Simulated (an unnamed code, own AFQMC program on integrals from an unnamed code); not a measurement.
# AlBH₂ (singlet): AFQMC on the coupled-cluster ladder at distance B1–Al2 = 1.656 Å, cc-pVDZ

Aim: compute AlBH₂ (singlet) with auxiliary-field quantum Monte Carlo on the same integrals as coupled cluster, and set the energies side by side.

Method: cc-pVDZ, frozen cores; program: unnamed code, Gaussian basis, and an in-house AFQMC program on its integrals; all values are calculated.

Plan: PBE (unrestricted); r2SCAN (unrestricted); PBE0 (unrestricted); B3LYP (unrestricted); wB97M-V (unrestricted); B2PLYP (unrestricted); CCSD(T) on RHF; CCSDT(Q) on RHF; Phaseless AFQMC, CISD trial on RHF; Phaseless AFQMC, single-determinant trial on RHF; Phaseless AFQMC, first-order trial on RHF; Phaseless AFQMC, single-determinant trial on RHF; UHF; CCSD(T) on UHF; CCSDT(Q) on UHF; Phaseless AFQMC, CISD trial on UHF; Phaseless AFQMC, single-determinant trial on UHF; Phaseless AFQMC, first-order trial on UHF; Phaseless AFQMC, single-determinant trial on UHF.

2 further runs of the same task are left out: 2 that didn't finish.

**1. What is computed**

The geometry derives from a PBE0/def2-TZVP stationary point (not a proven minimum). One bond is set to the value named and the two fragments are kept rigid.

4 atoms, charge 0, spin multiplicity 1.

Atoms are counted from 1 here; the program's logs count them from 0.

Bond lengths: B1–Al2 1.656 Å, B1–H3 1.197 Å, Al2–H4 1.595 Å. Angles: Al2–B1–H3 139.8°, B1–Al2–H4 128.5°.

Geometry (Å):

```xyz
4

B     0.00000   -0.18841    1.15105
Al    0.00000    0.09599   -0.48035
H     0.00000    0.41495    2.18506
H     0.00000   -0.96379   -1.67248
```

**2. PBE (unrestricted)**

in.yaml reads:

```yaml
crystal:
  periodic: [false, false, false]
  atoms:
    - {symbol: B, position_ang: [0.000000, -0.188409, 1.151045]}
    - {symbol: Al, position_ang: [0.000000, 0.095995, -0.480350]}
    - {symbol: H, position_ang: [0.000000, 0.414951, 2.185055]}
    - {symbol: H, position_ang: [0.000000, -0.963791, -1.672483]}
basis:
  gaussian: {orbitals: cc-pVDZ}
magnetization: {spin_polarized: true, initial_magnetization: 0}
hamiltonian: {xc: {name: PBE}}
output: {orbitals: {seedname: orbitals}}
```

Started as:

```
$ dft run in.yaml --threads 1 --pin off --events-out ev --progress --plain --max-ram 1382MiB
```

The log of the run (excerpt; [...] marks lines left out):

```text
Functional definition: PBE
  name "PBE"
  cite "Perdew, Burke & Ernzerhof, Phys. Rev. Lett. 77, 3865 (1996) doi:10.1103/PhysRevLett.77.3865"
  parent pbe
[...]
523 factors; their error is unknown
[...]
mean field -7295.10200569 eV, -268.0900539114 hartree, gradient 7.2e-6 eV, S^2 0.931982; 12 other end points of the search recorded, 0 dependent functions left out
reference -7295.10203988 eV, -268.0900551680 hartree; 10, 10 occupied and 32, 32 virtual orbitals, 523 factors
Total energy: -7295.10203988 eV, -268.0900551680 hartree
```

Run time: 4.8 s. Hardware: 1 thread of Intel Xeon Platinum 8488C (Sapphire Rapids), shared host.

From the report: ⟨S²⟩ of the determinant 0.932 (pure singlet: 0.00). The determinant is far from a pure spin state, so its energy mixes those of several spin states (harmless only where they are near-degenerate, as at dissociation).

**3. r2SCAN (unrestricted)**

Changes to in.yaml since step 2:

```diff
@@ -10,3 +10,2 @@
 magnetization: {spin_polarized: true, initial_magnetization: 0}
-hamiltonian: {xc: {name: PBE}}
-output: {orbitals: {seedname: orbitals}}
+hamiltonian: {xc: {name: r2SCAN}}
```

Same command.

The log of the run (excerpt; [...] marks lines left out):

```text
Functional definition: r2SCAN
  name "r2SCAN"
  cite "Furness, Kaplan, Ning, Perdew & Sun, J. Phys. Chem. Lett. 11, 8208 (2020) doi:10.1021/acs.jpclett.0c02405"
  cite "Furness, Kaplan, Ning, Perdew & Sun, J. Phys. Chem. Lett. 11, 9248 (2020) doi:10.1021/acs.jpclett.0c03077"
  parent r2scan
[...]
523 factors; their error is unknown
[...]
mean field -7298.94102484 eV, -268.2311352628 hartree, gradient 1.0e-5 eV, S^2 0.969389; 11 other end points of the search recorded, 0 dependent functions left out
reference -7298.94103791 eV, -268.2311357434 hartree; 10, 10 occupied and 32, 32 virtual orbitals, 523 factors
Total energy: -7298.94103791 eV, -268.2311357434 hartree
```

Run time: 10 s. Hardware: 1 thread of Intel Xeon Platinum 8488C (Sapphire Rapids), shared host.

From the report: ⟨S²⟩ of the determinant 0.969 (pure singlet: 0.00). The determinant is far from a pure spin state, so its energy mixes those of several spin states (harmless only where they are near-degenerate, as at dissociation).

**4. PBE0 (unrestricted)**

Changes to in.yaml since step 3:

```diff
@@ -10,2 +10,3 @@
 magnetization: {spin_polarized: true, initial_magnetization: 0}
-hamiltonian: {xc: {name: r2SCAN}}
+hamiltonian: {xc: {name: PBE0}}
+output: {orbitals: {seedname: orbitals}}
```

Same command.

The log of the run (excerpt; [...] marks lines left out):

```text
Functional definition: PBE0
  name "PBE0"
  cite "Adamo & Barone, J. Chem. Phys. 110, 6158 (1999) doi:10.1063/1.478522"
  cite "Perdew, Burke & Ernzerhof, Phys. Rev. Lett. 77, 3865 (1996) doi:10.1103/PhysRevLett.77.3865"
  parent pbe
[...]
400 factors; integrals over basis functions are off by at most 1.2e-3 eV
[...]
mean field -7295.96412524 eV, -268.1217362205 hartree, gradient 4.6e-6 eV, S^2 0.946493; 7 other end points of the search recorded, 0 dependent functions left out
reference -7295.96415087 eV, -268.1217371624 hartree; 10, 10 occupied and 32, 32 virtual orbitals, 400 factors
Total energy: -7295.96415087 eV, -268.1217371624 hartree
```

Wall time 4.3 s (1 thread of Intel Xeon Platinum 8488C (Sapphire Rapids), shared host).

From the report: ⟨S²⟩ of the determinant 0.946 (pure singlet: 0.00). The determinant is far from a pure spin state, so its energy mixes those of several spin states (harmless only where they are near-degenerate, as at dissociation).

**5. B3LYP (unrestricted)**

Changes to in.yaml since step 4:

```diff
@@ -10,3 +10,2 @@
 magnetization: {spin_polarized: true, initial_magnetization: 0}
-hamiltonian: {xc: {name: PBE0}}
-output: {orbitals: {seedname: orbitals}}
+hamiltonian: {xc: {name: B3LYP}}
```

Launched as before.

The log of the run (excerpt; [...] marks lines left out):

```text
Functional definition: B3LYP
  name "B3LYP"
  cite "Stephens, Devlin, Chabalowski & Frisch, J. Phys. Chem. 98, 11623 (1994) doi:10.1021/j100096a001"
  cite "Becke, Phys. Rev. A 38, 3098 (1988) doi:10.1103/PhysRevA.38.3098"
  cite "Lee, Yang & Parr, Phys. Rev. B 37, 785 (1988) doi:10.1103/PhysRevB.37.785"
  cite "Vosko, Wilk & Nusair, Can. J. Phys. 58, 1200 (1980) doi:10.1139/p80-159"
[...]
400 factors; integrals over basis functions are off by at most 1.2e-3 eV
[...]
mean field -7300.90419657 eV, -268.3032804932 hartree, gradient 8.1e-6 eV, S^2 0.914460; 7 other end points of the search recorded, 0 dependent functions left out
reference -7300.90440342 eV, -268.3032880950 hartree; 10, 10 occupied and 32, 32 virtual orbitals, 400 factors
Total energy: -7300.90440342 eV, -268.3032880950 hartree
```

It took 4 s on 1 thread of Intel Xeon Platinum 8488C (Sapphire Rapids), shared host.

From the report: ⟨S²⟩ of the determinant 0.914 (pure singlet: 0.00). The determinant is far from a pure spin state, so its energy mixes those of several spin states (harmless only where they are near-degenerate, as at dissociation).

**6. wB97M-V (unrestricted)**

Changes to in.yaml since step 5:

```diff
@@ -10,2 +10,3 @@
 magnetization: {spin_polarized: true, initial_magnetization: 0}
-hamiltonian: {xc: {name: B3LYP}}
+hamiltonian: {xc: {name: wB97M-V}}
+output: {orbitals: {seedname: orbitals}}
```

The command is unchanged.

The log of the run (excerpt; [...] marks lines left out):

```text
Functional definition: wB97M-V
  name "wB97M-V"
  cite "Mardirossian & Head-Gordon, J. Chem. Phys. 144, 214110 (2016) doi:10.1063/1.4952647"
  cite "Becke, J. Chem. Phys. 107, 8554 (1997) doi:10.1063/1.475007"
  cite "Vydrov & Van Voorhis, J. Chem. Phys. 133, 244103 (2010) doi:10.1063/1.3521275"
  # Of w^i u^j: cxij and so on, Table III.
[...]
  gx(w, u) = 1 - cx + cx01*u + cx10*w
[...]
400 factors; integrals over basis functions are off by at most 1.2e-3 eV
151 factors; integrals over basis functions are off by at most 1.4e-5 eV
[...]
mean field -7298.94207750 eV, -268.2311739477 hartree, gradient 8.2e-6 eV, S^2 0.866293; 8 other end points of the search recorded, 0 dependent functions left out
reference -7298.94211603 eV, -268.2311753634 hartree; 10, 10 occupied and 32, 32 virtual orbitals, 400 factors
Total energy: -7298.94211603 eV, -268.2311753634 hartree
```

Run time: 10 s. Hardware: 1 thread of Intel Xeon Platinum 8488C (Sapphire Rapids), shared host.

From the report: ⟨S²⟩ of the determinant 0.866 (pure singlet: 0.00). The determinant is far from a pure spin state, so its energy mixes those of several spin states (harmless only where they are near-degenerate, as at dissociation).

**7. B2PLYP (unrestricted)**

Changes to in.yaml since step 6:

```diff
@@ -10,3 +10,3 @@
 magnetization: {spin_polarized: true, initial_magnetization: 0}
-hamiltonian: {xc: {name: wB97M-V}}
-output: {orbitals: {seedname: orbitals}}
+hamiltonian: {xc: {name: B2PLYP}}
+correlation: {electrons: outside_noble_gas}
```

Same command.

The log of the run (excerpt; [...] marks lines left out):

```text
Functional definition: B2PLYP
  name "B2PLYP"
  cite "Grimme, J. Chem. Phys. 124, 034108 (2006) doi:10.1063/1.2148954"
  cite "Becke, Phys. Rev. A 38, 3098 (1988) doi:10.1103/PhysRevA.38.3098"
  cite "Lee, Yang & Parr, Phys. Rev. B 37, 785 (1988) doi:10.1103/PhysRevB.37.785"
[...]
400 factors; integrals over basis functions are off by at most 1.2e-3 eV
[...]
mean field -7294.69452451 eV, -268.0750792541 hartree, gradient 5.0e-6 eV, S^2 0.949425; 10 other end points of the search recorded, 0 dependent functions left out
6 core orbitals not correlated: weight in the atoms' cores, before any rotation towards them, 1.000 or more for the frozen orbitals, at most 0.000 for the correlated occupied ones
reference -7294.69465509 eV, -268.0750840528 hartree; 4, 4 occupied and 32, 32 virtual orbitals, 400 factors
second order -4.18132035 eV of doubles, -0.00000000 eV of singles
Total energy: -7295.82361158 eV, -268.1165724388 hartree
```

Run time: 4.8 s. Hardware: 1 thread of Intel Xeon Platinum 8488C (Sapphire Rapids), shared host.

From the report: ⟨S²⟩ of the determinant 0.949 (pure singlet: 0.00). The determinant is far from a pure spin state, so its energy mixes those of several spin states (harmless only where they are near-degenerate, as at dissociation).

**8. CCSD(T) on RHF**

Changes to in.yaml since step 7:

```diff
@@ -9,4 +9,3 @@
   gaussian: {orbitals: cc-pVDZ}
-magnetization: {spin_polarized: true, initial_magnetization: 0}
-hamiltonian: {xc: {name: B2PLYP}}
-correlation: {electrons: outside_noble_gas}
+magnetization: {spin_polarized: false}
+correlation: {method: ccsd_t, electrons: outside_noble_gas, hamiltonian_folder: ham}
```

The command is unchanged.

The log of the run (excerpt; [...] marks lines left out):

```text
Functional definition: HF
  name "HF"
  cite "Fock, Z. Phys. 61, 126 (1930) doi:10.1007/BF01340294"
  parent pbe
[...]
400 factors; integrals over basis functions are off by at most 1.2e-3 eV
[...]
mean field -7280.26928934 eV, -267.5449616396 hartree, gradient 2.2e-6 eV, S^2 0.000000; 6 other end points of the search recorded, 0 dependent functions left out; unrestricted orbitals would lower it
[...]
reference -7280.26928934 eV, -267.5449616396 hartree; 4, 4 occupied and 32, 32 virtual orbitals, 400 factors
second order -3.67194014 eV of doubles, -0.00000000 eV of singles
cycle   1  -4.70555419 eV  change   -7.7e-4 eV  update   2.7e-3
[...]
cycle   8  -4.70723706 eV  change    4.7e-6 eV  update   7.1e-6
perturbative correction -0.17397455 eV, -0.0063934468 hartree
Total energy: -7285.15050096 eV, -267.7243428577 hartree
```

Run time: 0.57 s. Hardware: 1 thread of Intel Xeon Platinum 8488C (Sapphire Rapids), shared host.

From the report: correlation -4.8812 eV; T1 0.018; largest double amplitude 0.18.

This run also writes the integrals to the folder ham.

**9. CCSDT(Q) on RHF**

Changes to in.yaml since step 8:

```diff
@@ -10,2 +10,2 @@
 magnetization: {spin_polarized: false}
-correlation: {method: ccsd_t, electrons: outside_noble_gas, hamiltonian_folder: ham}
+correlation: {method: ccsdt_q, electrons: outside_noble_gas}
```

The command is unchanged.

The log of the run (excerpt; [...] marks lines left out):

```text
Functional definition: HF
  name "HF"
  cite "Fock, Z. Phys. 61, 126 (1930) doi:10.1007/BF01340294"
  parent pbe
[...]
768 factors; integrals over basis functions are off by at most 1.6e-7 eV
[...]
mean field -7280.26932782 eV, -267.5449630535 hartree, gradient 2.2e-6 eV, S^2 0.000000; 6 other end points of the search recorded, 0 dependent functions left out; unrestricted orbitals would lower it
[...]
reference -7280.26932782 eV, -267.5449630535 hartree; 4, 4 occupied and 32, 32 virtual orbitals, 768 factors
second order -3.67197592 eV of doubles, -0.00000000 eV of singles
cycle   1  -4.34601997 eV  change   -6.7e-1 eV  update   8.9e-2
[...]
cycle  26  -4.92345978 eV  change   -3.4e-7 eV  update   2.3e-7
perturbative correction -0.01688427 eV, -0.0006204856 hartree
Total energy: -7285.20967187 eV, -267.7265173488 hartree
```

It took 2.8 s on 1 thread of Intel Xeon Platinum 8488C (Sapphire Rapids), shared host.

From the report: correlation -4.9403 eV; T1 0.020; largest double amplitude 0.21.

**10. Phaseless AFQMC, CISD trial on RHF**

It reads the integrals that the CCSD(T) run on this determinant wrote.

Started as:

```
$ afqmc ham --method phaseless --trial cisd --walkers 70 --populations 1 --least-time 40 --time-step 0.005 --steps-per-block 50 --equilibration-blocks 28 --max-blocks 300 --target-error 0.00034 --factor-cut 1e-05 --seed 7034 --release-times 0.24,0.51,0.99,1.62,2.4 --release-step 0.03 --release-every 4 --taylor-order 6
```

The log of the run:

```text
orbitals 36  electrons 4 4  factors 277 of 400
reference energy -267.54496164 Eh
CCSD correlation -0.17298755 Eh in 13 cycles, weight of the determinant in the CISD state 0.8510
energy of the start -267.717949 Eh
 block  time / (1/Eh)  mean weight  energy / Eh
     1     0.250  0.9988  -267.715833
     2     0.500  1.0007  -267.715844
     3     0.750  1.0001  -267.717243
     4     1.000  1.0006  -267.718810
     5     1.250  1.0018  -267.720198
     6     1.500  1.0016  -267.719177
     7     1.750  0.9992  -267.720923
     8     2.000  0.9999  -267.721283
     9     2.250  1.0015  -267.722982
    10     2.500  0.9988  -267.722793
    17     4.250  0.9992  -267.723442
    25     6.250  1.0001  -267.725318
    33     8.250  1.0003  -267.722353
    41    10.250  1.0001  -267.725720
    49    12.250  1.0006  -267.728167
    57    14.250  1.0001  -267.723143
    65    16.250  1.0012  -267.724155
    73    18.250  0.9990  -267.723209
    81    20.250  1.0008  -267.730472
    89    22.250  0.9997  -267.719730
    97    24.250  0.9992  -267.726727
   105    26.250  0.9993  -267.729181
   113    28.250  1.0007  -267.728940
   121    30.250  1.0012  -267.725126
   129    32.250  1.0006  -267.723567
   137    34.250  0.9992  -267.733040
   145    36.250  1.0009  -267.723178
   153    38.250  1.0024  -267.720839
   161    40.250  0.9998  -267.724387
   169    42.250  1.0017  -267.728150
   177    44.250  0.9982  -267.732328
   185    46.250  1.0015  -267.734615
   193    48.250  1.0003  -267.724605
   201    50.250  1.0001  -267.729525
   209    52.250  0.9989  -267.733804
   217    54.250  1.0018  -267.733781
   225    56.250  1.0013  -267.729923
   233    58.250  1.0014  -267.724317
   241    60.250  0.9990  -267.719013
   249    62.250  0.9993  -267.723494
   257    64.250  1.0020  -267.722662
   265    66.250  0.9991  -267.718052
   273    68.250  1.0010  -267.726060
   281    70.250  1.0013  -267.726078
   289    72.250  0.9993  -267.724139
   297    74.250  0.9995  -267.727256
   305    76.250  1.0019  -267.729892
   313    78.250  1.0005  -267.726088
   321    80.250  1.0000  -267.725073
blocks merged  error / Eh  count
     1  0.000246  300
     2  0.000306  150
     4  0.000363  75
     8  0.000393  37
    16  0.000417  18
    32  0.000543  9
released: time / (1/Eh)  energy / Eh  error  mean overlap
  0.24  -267.725973  0.000478  1.0045
  0.51  -267.725835  0.000500  1.0036
  0.99  -267.726191  0.000405  1.0047
  1.62  -267.726161  0.000515  1.0030
  2.40  -267.726309  0.000726  1.0286
energy -267.725938 +/- 0.000417 Eh
```

Energy -7285.1939 ± 0.0113 eV. Caveats: constraint bias not in the error. The error still grows with block length (0.0107 to 0.0148 eV), so the bar may be too small.

**11. Phaseless AFQMC, single-determinant trial on RHF (settings varied)**

It reads the integrals that the CCSD(T) run on this determinant wrote.

Started as:

```
$ afqmc ham --method phaseless --trial hf --walkers 160 --populations 1 --least-time 40 --time-step 0.01 --steps-per-block 5 --equilibration-blocks 120 --max-blocks 400 --target-error 0.00068 --factor-cut 0.0001 --seed 4642 --taylor-order 6
```

The log of the run:

```text
orbitals 36  electrons 4 4  factors 232 of 400
reference energy -267.54496164 Eh
CCSD correlation -0.17298565 Eh in 13 cycles, weight of the determinant in the CISD state 0.8510
energy of the start -267.544962 Eh
 block  time / (1/Eh)  mean weight  energy / Eh
     1     0.050  0.9995  -267.558816
     2     0.100  1.0004  -267.571026
     3     0.150  1.0025  -267.583020
     4     0.200  1.0001  -267.593704
     5     0.250  1.0030  -267.602910
     6     0.300  0.9980  -267.611907
     7     0.350  1.0017  -267.618389
     8     0.400  1.0022  -267.622255
     9     0.450  1.0017  -267.629015
    10     0.500  1.0028  -267.632507
    14     0.700  1.0015  -267.650222
    27     1.350  0.9999  -267.672474
    40     2.000  1.0020  -267.696992
    53     2.650  0.9985  -267.704511
    66     3.300  0.9996  -267.713624
    79     3.950  1.0017  -267.718260
    92     4.600  1.0006  -267.712266
   105     5.250  0.9993  -267.716408
   118     5.900  0.9972  -267.699820
   131     6.550  0.9999  -267.717467
   144     7.200  1.0005  -267.703634
   157     7.850  1.0016  -267.711833
   170     8.500  0.9997  -267.721144
   183     9.150  1.0000  -267.716924
   196     9.800  1.0012  -267.716166
   209    10.450  1.0008  -267.719372
   222    11.100  0.9997  -267.725731
   235    11.750  0.9986  -267.722563
   248    12.400  1.0015  -267.728139
   261    13.050  1.0002  -267.705089
   274    13.700  1.0003  -267.704987
   287    14.350  1.0011  -267.727334
   300    15.000  1.0000  -267.706253
   313    15.650  0.9997  -267.748373
   326    16.300  1.0035  -267.723348
   339    16.950  1.0020  -267.783785
   352    17.600  0.9985  -267.711415
   365    18.250  0.9991  -267.740488
   378    18.900  1.0024  -267.732148
   391    19.550  0.9980  -267.721635
   404    20.200  0.9996  -267.728433
   417    20.850  0.9988  -267.718906
   430    21.500  0.9992  -267.727611
   443    22.150  1.0008  -267.725548
   456    22.800  0.9984  -267.718505
   469    23.450  0.9988  -267.716236
   482    24.100  1.0003  -267.713742
   495    24.750  1.0026  -267.729538
   508    25.400  0.9981  -267.720397
blocks merged  error / Eh  count
     1  0.000618  400
     2  0.000835  200
     4  0.001100  100
     8  0.001437  50
    16  0.001906  25
    32  0.002270  12
energy -267.721714 +/- 0.001906 Eh
```

Energy -7285.0790 ± 0.0519 eV. The run doesn't count as converged. Caveats: constraint bias not in the error; error not settled; error above the target.

**12. Phaseless AFQMC, first-order trial on RHF (settings varied)**

It reads the integrals that the CCSD(T) run on this determinant wrote.

Started as:

```
$ afqmc ham --method phaseless --trial mp1 --walkers 10 --populations 1 --least-time 40 --time-step 0.0025 --steps-per-block 5 --equilibration-blocks 800 --max-blocks 4800 --target-error 0.00068 --factor-cut 1e-05 --seed 5339 --taylor-order 6
```

The log of the run:

```text
orbitals 36  electrons 4 4  factors 277 of 400
reference energy -267.54496164 Eh
CCSD correlation -0.17298755 Eh in 13 cycles, weight of the determinant in the CISD state 0.8510
energy of the start -267.679903 Eh
 block  time / (1/Eh)  mean weight  energy / Eh
     1     0.013  0.9990  -267.680351
     2     0.025  0.9992  -267.680772
     3     0.037  0.9988  -267.681229
     4     0.050  0.9997  -267.681514
     5     0.062  0.9990  -267.681859
     6     0.075  0.9995  -267.682030
     7     0.088  1.0023  -267.682102
     8     0.100  1.0023  -267.682609
     9     0.112  1.0002  -267.683590
    10     0.125  1.0009  -267.683959
   141     1.762  0.9981  -267.704376
   281     3.513  0.9987  -267.711182
   421     5.263  0.9989  -267.714301
   561     7.013  1.0011  -267.703141
   701     8.762  0.9995  -267.721260
   841    10.512  1.0017  -267.710935
   981    12.263  0.9990  -267.715535
  1121    14.013  1.0003  -267.716026
  1261    15.762  1.0001  -267.712223
  1401    17.512  1.0018  -267.724779
  1541    19.262  1.0004  -267.714602
  1681    21.012  1.0004  -267.755614
  1821    22.763  1.0000  -267.723198
  1961    24.512  0.9984  -267.728519
  2101    26.263  1.0005  -267.736548
  2241    28.012  0.9995  -267.718940
  2381    29.762  0.9978  -267.727859
  2521    31.513  1.0019  -267.737795
  2661    33.263  0.9999  -267.764610
  2801    35.013  1.0024  -267.732499
  2941    36.763  0.9991  -267.719315
  3081    38.513  0.9999  -267.726022
  3221    40.263  0.9983  -267.703508
  3361    42.013  0.9969  -267.720715
  3501    43.762  0.9999  -267.726824
  3641    45.513  0.9983  -267.719720
  3781    47.263  1.0017  -267.735408
  3921    49.013  1.0020  -267.711851
  4061    50.763  0.9992  -267.706302
  4201    52.512  0.9990  -267.734909
  4341    54.263  0.9992  -267.746728
  4481    56.013  1.0016  -267.726782
  4621    57.763  1.0007  -267.721770
  4761    59.513  1.0004  -267.751947
  4901    61.262  0.9979  -267.715613
  5041    63.013  1.0009  -267.711592
  5181    64.763  1.0003  -267.713469
  5321    66.513  1.0003  -267.707513
  5461    68.263  1.0008  -267.733540
blocks merged  error / Eh  count
     1  0.000242  4800
     2  0.000335  2400
     4  0.000453  1200
     8  0.000631  600
    16  0.000844  300
    32  0.001058  150
    64  0.001414  75
   128  0.001548  37
   256  0.001947  18
   512  0.002206  9
energy -267.723380 +/- 0.001947 Eh
```

Energy -7285.1243 ± 0.0530 eV. The run doesn't count as converged. Caveats: constraint bias not in the error; error not settled; error above the target.

(Continued in part 2 of 2.)
